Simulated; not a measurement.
# BH₃ (singlet): correlated methods under varied settings at a displaced geometry (v1), part 2 of 2

Gaussian basis; the settings change from run to run.

### 7 CCSDT on UHF/cc-pVDZ

Contents of in.yaml:

```yaml
crystal:
  periodic: [false, false, false]
  atoms:
    - {symbol: B, position_ang: [0.000681, -0.000538, 0.006476]}
    - {symbol: H, position_ang: [1.193225, -0.002124, -0.004935]}
    - {symbol: H, position_ang: [-0.561482, 1.068843, -0.050128]}
    - {symbol: H, position_ang: [-0.639047, -1.060952, -0.014393]}
basis:
  gaussian: {orbitals: cc-pVDZ}
magnetization: {spin_polarized: true, initial_magnetization: 0}
correlation: {method: ccsdt, electrons: all}
accuracy: high
```

The run is started by

```sh
$ dft run in.yaml --threads 1 --pin off --events-out ev --progress --plain --max-ram 2393MiB
```

Output:

```text
Functional definition: HF
  name "HF"
  cite "Fock, Z. Phys. 61, 126 (1930) doi:10.1007/BF01340294"
  parent pbe
  exchange = exact_x
  correlation = 0
609 factors; integrals over basis functions are off by at most 3.3e-9 eV
mean field evaluation 1: about -717.7036 eV, gradient 6.6e0 eV
mean field evaluation 2: about -717.7033 eV, gradient 6.6e0 eV
mean field evaluation 4: about -718.0997 eV, gradient 1.2e-1 eV
mean field evaluation 8: about -718.0998 eV, gradient 1.1e-4 eV
mean field evaluation 16: about -718.0998 eV, gradient 1.7e-3 eV
mean field -718.09978167 eV, -26.3896802307 hartree, gradient 2.0e-8 eV, S^2 0.000000; 1 other end points of the search recorded, 0 dependent functions left out
reference -718.09978167 eV, -26.3896802307 hartree; 4, 4 occupied and 25, 25 virtual orbitals, 609 factors
second order -2.56288560 eV of doubles, -0.00000000 eV of singles
cycle   1  -3.05655844 eV  change   -4.9e-1 eV  update   4.7e-2
cycle   2  -3.26583253 eV  change   -2.1e-1 eV  update   1.7e-2
cycle   3  -3.27249635 eV  change   -6.7e-3 eV  update   3.0e-3
cycle   4  -3.27400336 eV  change   -1.5e-3 eV  update   1.1e-3
cycle   5  -3.27363048 eV  change    3.7e-4 eV  update   3.7e-4
cycle   6  -3.27364023 eV  change   -9.7e-6 eV  update   1.2e-4
cycle   7  -3.27372830 eV  change   -8.8e-5 eV  update   3.2e-5
cycle   8  -3.27371853 eV  change    9.8e-6 eV  update   6.7e-6
cycle   9  -3.27371670 eV  change    1.8e-6 eV  update   1.6e-6
cycle  10  -3.27371718 eV  change   -4.8e-7 eV  update   4.1e-7
cycle  11  -3.27371717 eV  change    1.0e-8 eV  update   1.7e-7
cycle  12  -3.27371717 eV  change    2.7e-9 eV  update   7.5e-8
cycle  13  -3.27371713 eV  change    3.9e-8 eV  update   3.2e-8
cycle  14  -3.27371712 eV  change    1.5e-8 eV  update   1.7e-8
cycle  15  -3.27371712 eV  change    2.5e-9 eV  update   1.1e-8
cycle  16  -3.27371712 eV  change   -9.3e-9 eV  update   1.4e-8
cycle  17  -3.27371713 eV  change  -9.2e-10 eV  update   4.3e-9
cycle  18  -3.27371713 eV  change  -2.7e-10 eV  update   1.3e-9
cycle  19  -3.27371713 eV  change   5.6e-11 eV  update  4.6e-10
Total energy: -721.37349879 eV, -26.5099871161 hartree
```

It took 3.6 s on 1 thread of Arm Neoverse V2, shared host.

From the report: ⟨S²⟩ of the determinant 0.000 (pure singlet: 0.00); correlation -3.2737 eV; T1 0.004; largest double amplitude 0.05.

### 8 BCCD/cc-pVDZ

in.yaml, as its differences from that of step 7:

```diff
@@ -9,4 +9,5 @@
   gaussian: {orbitals: cc-pVDZ}
-magnetization: {spin_polarized: true, initial_magnetization: 0}
-correlation: {method: ccsdt, electrons: all}
-accuracy: high
+magnetization: {spin_polarized: false}
+hamiltonian: {xc: {name: r2SCAN}}
+correlation: {method: bccd, electrons: outside_noble_gas}
+scf: {lower_state_search: light}
```

Launched as before.

Output:

```text
Functional definition: r2SCAN
  name "r2SCAN"
  cite "Furness, Kaplan, Ning, Perdew & Sun, J. Phys. Chem. Lett. 11, 8208 (2020) doi:10.1021/acs.jpclett.0c02405"
  cite "Furness, Kaplan, Ning, Perdew & Sun, J. Phys. Chem. Lett. 11, 9248 (2020) doi:10.1021/acs.jpclett.0c03077"
  parent r2scan
  parameter k0 = 0.174
  parameter k1 = 0.065
  parameter a1 = 4.9479
  exchange = r2scan_x(k0 = k0, k1 = k1, a1 = a1)
  correlation = r2scan_c
259 factors; integrals over basis functions are off by at most 1.2e-3 eV
mean field evaluation 1: about -722.4862 eV, gradient 1.2e1 eV
mean field evaluation 2: about -722.4855 eV, gradient 1.2e1 eV
mean field evaluation 4: about -723.1060 eV, gradient 5.9e-1 eV
mean field evaluation 8: about -723.1070 eV, gradient 1.6e-3 eV
mean field -723.10697050 eV, -26.5736910265 hartree, gradient 3.3e-6 eV, S^2 0.000000; 0 other end points of the search recorded, 0 dependent functions left out
1 core orbitals not correlated: weight in the atoms' cores, before any rotation towards them, 1.000 or more for the frozen orbitals, at most 0.000 for the correlated occupied ones
reference -718.01013448 eV, -26.3863857574 hartree; 3, 3 occupied and 25, 25 virtual orbitals, 259 factors
second order -2.55619260 eV of doubles, -0.05959749 eV of singles
cycle   1  -3.09548760 eV  change   -4.8e-1 eV  update   4.2e-2
cycle   2  -3.24754936 eV  change   -1.5e-1 eV  update   1.3e-2
cycle   3  -3.25111240 eV  change   -3.6e-3 eV  update   2.0e-3
cycle   4  -3.25112837 eV  change   -1.6e-5 eV  update   4.4e-4
cycle   5  -3.25108482 eV  change    4.4e-5 eV  update   1.3e-4
cycle   6  -3.25110074 eV  change   -1.6e-5 eV  update   3.6e-5
cycle   7  -3.25110490 eV  change   -4.2e-6 eV  update   7.6e-6
cycle   8  -3.25110407 eV  change    8.3e-7 eV  update   1.8e-6
Total energy: -721.26123855 eV, -26.5058616283 hartree
```

Wall time 0.72 s (1 thread of Arm Neoverse V2, shared host).

From the report: correlation -3.2511 eV; largest double amplitude 0.05.

### 9 CISD/6-31G*

Contents of in.yaml:

```yaml
crystal:
  periodic: [false, false, false]
  atoms:
    - {symbol: B, position_ang: [0.000681, -0.000538, 0.006476]}
    - {symbol: H, position_ang: [1.193225, -0.002124, -0.004935]}
    - {symbol: H, position_ang: [-0.561482, 1.068843, -0.050128]}
    - {symbol: H, position_ang: [-0.639047, -1.060952, -0.014393]}
basis:
  gaussian: {orbitals: "6-31G*"}
correlation: {active_space: {ras: {orbitals: [3, 0, 17], electrons: 6, max_holes: 2, max_particles: 2}, fixed_orbitals: true}}
accuracy: high
scf: {lower_state_search: full}
```

Launched as before.

Output:

```text
Functional definition: HF
  name "HF"
  cite "Fock, Z. Phys. 61, 126 (1930) doi:10.1007/BF01340294"
  parent pbe
  exchange = exact_x
  correlation = 0
417 factors; integrals over basis functions are off by at most 2.4e-9 eV
mean field evaluation 1: about -717.6651 eV, gradient 9.5e0 eV
mean field evaluation 2: about -717.6656 eV, gradient 9.5e0 eV
mean field evaluation 4: about -718.0621 eV, gradient 2.5e-1 eV
mean field evaluation 8: about -718.0623 eV, gradient 2.6e-4 eV
mean field -718.06230448 eV, -26.3883029695 hartree, gradient 2.2e-8 eV, S^2 0.000000; 0 other end points of the search recorded, 0 dependent functions left out
reference -718.06230448 eV, -26.3883029695 hartree; 4, 4 occupied and 17, 17 virtual orbitals, 417 factors
state -720.55147035 eV, -26.4797781280 hartree
Total energy: -720.55147035 eV, -26.4797781280 hartree
```

Wall time 0.21 s (1 thread of Arm Neoverse V2, shared host).

From the report: 3,520 determinants.

### 10 CCSD(T)/def2-mTZVP

Contents of in.yaml:

```yaml
crystal:
  periodic: [false, false, false]
  atoms:
    - {symbol: B, position_ang: [0.000681, -0.000538, 0.006476]}
    - {symbol: H, position_ang: [1.193225, -0.002124, -0.004935]}
    - {symbol: H, position_ang: [-0.561482, 1.068843, -0.050128]}
    - {symbol: H, position_ang: [-0.639047, -1.060952, -0.014393]}
basis:
  gaussian: {orbitals: def2-mTZVP}
magnetization: {spin_polarized: true, initial_magnetization: 0}
hamiltonian: {xc: {name: PBE0}}
correlation: {method: ccsd_t, electrons: valence}
scf: {lower_state_search: off}
```

Launched as before.

Output:

```text
Functional definition: PBE0
  name "PBE0"
  cite "Adamo & Barone, J. Chem. Phys. 110, 6158 (1999) doi:10.1063/1.478522"
  cite "Perdew, Burke & Ernzerhof, Phys. Rev. Lett. 77, 3865 (1996) doi:10.1103/PhysRevLett.77.3865"
  parent pbe
  parameter a = 0.25
  parameter kappa = 0.804
  parameter beta = 0.06672455060314922
  exchange = (1 - a)*pbe_x(kappa = kappa, mu = beta*pi^2/3) + a*exact_x
  correlation = pbe_c(beta = beta)
these checks for a lower state are left out or cut short: stability, starts, cluster_reference, orbital_swaps, neighbouring_geometries, increment
284 factors; integrals over basis functions are off by at most 1.1e-3 eV
mean field evaluation 1: about -722.2231 eV, gradient 8.9e0 eV
mean field evaluation 2: about -722.2137 eV, gradient 8.9e0 eV
mean field evaluation 4: about -722.7676 eV, gradient 3.4e-1 eV
mean field evaluation 8: about -722.7679 eV, gradient 6.3e-4 eV
mean field -722.76786521 eV, -26.5612291368 hartree, gradient 8.3e-7 eV, S^2 0.000000; 0 other end points of the search recorded, 0 dependent functions left out
1 core orbitals not correlated: weight in the atoms' cores, before any rotation towards them, 1.000 or more for the frozen orbitals, at most 0.000 for the correlated occupied ones
reference -718.11135713 eV, -26.3901056212 hartree; 3, 3 occupied and 24, 24 virtual orbitals, 284 factors
second order -2.11707064 eV of doubles, -0.06262043 eV of singles
cycle   1  -2.49954369 eV  change   -3.2e-1 eV  update   4.0e-2
cycle   2  -2.62443714 eV  change   -1.2e-1 eV  update   1.3e-2
cycle   3  -2.63029597 eV  change   -5.9e-3 eV  update   2.2e-3
cycle   4  -2.63036739 eV  change   -7.1e-5 eV  update   5.8e-4
cycle   5  -2.63035872 eV  change    8.7e-6 eV  update   1.6e-4
cycle   6  -2.63036536 eV  change   -6.6e-6 eV  update   3.6e-5
cycle   7  -2.63036640 eV  change   -1.0e-6 eV  update   9.7e-6
cycle   8  -2.63036721 eV  change   -8.1e-7 eV  update   2.5e-6
perturbative correction -0.04886510 eV, -0.0017957592 hartree
Total energy: -720.79058944 eV, -26.4885655924 hartree
Checks for a lower state left out: stability, starts, cluster_reference, orbital_swaps, neighbouring_geometries, increment
```

Wall time 0.33 s (1 thread of Arm Neoverse V2, shared host).

From the report: ⟨S²⟩ of the determinant 0.000 (pure singlet: 0.00); correlation -2.6792 eV; T1 0.006; largest double amplitude 0.03. The orbitals are Kohn-Sham ones, so correlation energy and T1 don't compare with those on Hartree-Fock orbitals.

### 11 The runs in one table

Where basis and cores are those of an earlier FCI/cc-pVDZ run (-721.3281 eV), and the state is the same kind, the miss against it is given.

| level | correlated | functions | energy (eV) | from FCI (meV) | time |
| --- | --- | --- | --- | --- | --- |
| MP2 on UHF/6-31G* | valence | 21 | -720.0894 |  | 0.06 s |
| HF/cc-pVDZ |  | 29 | -718.0998 | 3228.3 | 0.09 s |
| CCSD on RHF/6-31G* | valence | 21 | -720.6139 |  | 0.09 s |
| BCCD(T) on UHF/cc-pVDZ | outside noble gas | 29 | -721.3170 | 11.2 | 0.24 s |
| BCCD(T)/cc-pVDZ (beside a point charge, on PBE orbitals) | all | 29 | -721.5852 |  | 0.63 s |
| CCSDT on UHF/cc-pVDZ | all | 29 | -721.3735 |  | 3.6 s |
| BCCD/cc-pVDZ (on r2SCAN orbitals) | outside noble gas | 29 | -721.2612 | 66.9 | 0.72 s |
| CISD/6-31G* | outside noble gas | 21 | -720.5515 |  | 0.21 s |
| CCSD(T)/def2-mTZVP (on PBE0 orbitals) | valence | 28 | -720.7906 |  | 0.33 s |

### 12 Summary of results

This closing draws on all 2 parts.

| quantity | value |
| --- | --- |
| runs | 9 |
| quickest | MP2 on UHF/6-31G*, 0.06 s |
| slowest | CCSDT on UHF/cc-pVDZ, 3.6 s |

What this shows: Total energies in different bases, with other cores or another treatment of relativity can't be set against each other. CCSDT on UHF/cc-pVDZ took 60 times as long as MP2 on UHF/6-31G*; the jobs differ in more than the method. Among the correlated runs with a miss given, it spans +11 to +67 meV. Hartree-Fock, CASSCF and CASCI lack dynamic correlation by design. Cores frozen from Kohn-Sham orbitals shift the total energy.
